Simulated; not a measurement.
## Data sheet: Tc (DFT)

Tc:
```xyz
2
Lattice="2.7242 0.0000 0.0000 -1.3621 2.3593 0.0000 0.0000 0.0000 4.3577" Properties=species:S:1:pos:R:3 pbc="T T T"
Tc     0.0000     1.5728     3.2682
Tc     1.3621     0.7864     1.0894
```

Space group P6_3/mmc (No. 194), hcp (Mg type); conventional cell a = b = 2.724 Å, c = 4.358 Å, α = β = 90.00°, γ = 120.00°.

Method: the unnamed program at the PBEsol level (PAW). Structure relaxed to zero pressure with the same functional. Other levels are named where they apply.

### Cell and energy

```yaml
volume_per_atom: 14.00 Å³
density: 11.61 g/cm³
```

### Electronic structure

```yaml
electronic_character: metallic (no gap)
Density of states at the Fermi level: 0.90 states/eV per atom (mean over ±0.08 eV)
```

### Mechanics

```yaml
Bulk modulus (Birch–Murnaghan fit): 327 GPa
Pressure derivative B′: 4.4
Elastic constants (relaxed ions, GPa): C11 = 525, C12 = 244, C13 = 206, C33 = 580, C44 = 146
mechanical_stability: stable (all eigenvalues of C positive)
hill_bulk_and_shear_moduli: 327 and 150 GPa
Young's modulus: 391 GPa
Poisson's ratio: 0.30
debye_temperature_from_the_elastic_constants: 496 K
```

Measured values beside these (the calculation is for a static lattice, so differences also hold thermal and zero-point effects unless the basis says static lattice):

| quantity | measured | PBEsol | basis and source |
|---|---|---|---|
| B₀ (GPa) | 303 | 327 | static lattice; 0 K; zero-point energy and finite temperature contributions removed; as given in Vázquez-Parga, Fernández-Martínez, Viñes, J. Chem. Theory Comput. (2023), doi:10.1021/acs.jctc.3c00612 |

The PBEsol relaxation kept the symmetry of its start. No spin polarisation was allowed. As this level gives no gap, shear constants depend on the k-mesh and smearing (Fermi–Dirac, 0.1 eV here). Axis ratios of metals converge slowly with the k-mesh, so a and c are less sure than the volume. Scalar-relativistic: spin–orbit coupling is off unless named, which matters more the heavier the elements.

Potentials: the later of the program's two PAW sets.
